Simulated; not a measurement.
## Data sheet: SnSe (DFT)

SnSe:
```
SnSe
1.0
   11.67335     0.00000     0.00000
    0.00000     4.12328     0.00000
    0.00000     0.00000     4.64961
Sn Se
4 4
Direct
  0.62093   0.75000   0.37715
  0.37907   0.25000   0.62285
  0.87907   0.25000   0.87715
  0.12093   0.75000   0.12285
  0.14720   0.25000   0.51455
  0.85280   0.75000   0.48545
  0.35280   0.75000   0.01455
  0.64720   0.25000   0.98545
```

Space group Pnma (No. 62); conventional cell a = 11.6733 Å, b = 4.1233 Å, c = 4.6496 Å, α = β = γ = 90.00°.

Method: r²SCAN+D4 (plane waves, PAW). Geometry: relaxed at this level of theory. Other levels are named where they apply.

**Cell and energy**

* **Volume per atom**: 27.97 Å³
* **Density**: 5.87 g/cm³
* **Formation energy from the elements (no fitted shifts)**: -0.48 eV/atom

**Electronic structure**

Band gap: 0.98 eV (indirect)
Valence-band maximum: on the Γ–Z line, 65 % of the way from Γ (k = 0.000, 0.000, 0.326 in fractions of the reciprocal vectors)
Conduction-band minimum: on the Y–Γ line, 32 % of the way from Y (k = 0.000, 0.341, 0.000 in fractions of the reciprocal vectors) (2 equivalent valleys)
Smallest direct gap on the standard path: 1.32 eV
Electron effective mass: 0.19, 0.19, 0.73 mₑ (principal values)
Electron effective mass with spin–orbit coupling: 0.19, 0.19, 0.68 mₑ (principal values)
Hole effective mass: 0.18, 0.60, 0.72 mₑ (principal values)
Hole effective mass with spin–orbit coupling: 0.18, 0.51, 0.71 mₑ (principal values)
HSE06 gap on the r²SCAN+D4 cell: 1.13 eV
Gap with spin–orbit coupling: 0.95 eV

**Mechanics**

- Elastic constants (relaxed ions, GPa): C11 = 41.1, C22 = 70.0, C33 = 28.8, C12 = 7.9, C13 = 11.1, C23 = 27.6, C44 = 31.0, C55 = 17.3, C66 = 15.0
- Mechanical stability: stable (all eigenvalues of C positive)
- Hill bulk and shear moduli: 24.0 and 16.6 GPa
- Young's modulus: 40.5 GPa
- Poisson's ratio: 0.22
- Debye temperature from the elastic constants: 182 K

**Phonons**

- Highest zone-centre frequency (without LO–TO term): 195 cm⁻¹
- Zone-centre stability: no imaginary mode at Γ

Measured values beside these (the calculation is for a static lattice, so differences also hold thermal and zero-point effects unless the basis says static lattice):

| quantity | measured | r²SCAN+D4 | basis and source |
|---|---|---|---|
| gap (eV) | 0.91 | 0.98 (0.95 with spin–orbit coupling); HSE06 1.13 | compiled measured gap; kind and temperature not stated; temperature not stated; as given in Manish Kothakonda, Aaron D. Kaplan, Eric B. Isaacs et al., ACS Materials Au (2022), arXiv:2208.02841 |

The r²SCAN+D4 relaxation kept the symmetry of its start. The references are the lowest solids computed at this level, not always the standard phases. Scalar-relativistic: spin–orbit coupling is off unless named, which matters more the heavier the elements.

Potentials: the earlier of the program's two PAW sets. The files were generated under PBE; for other functionals the program regenerates the frozen cores, and for LDA and PBEsol the local potential too.
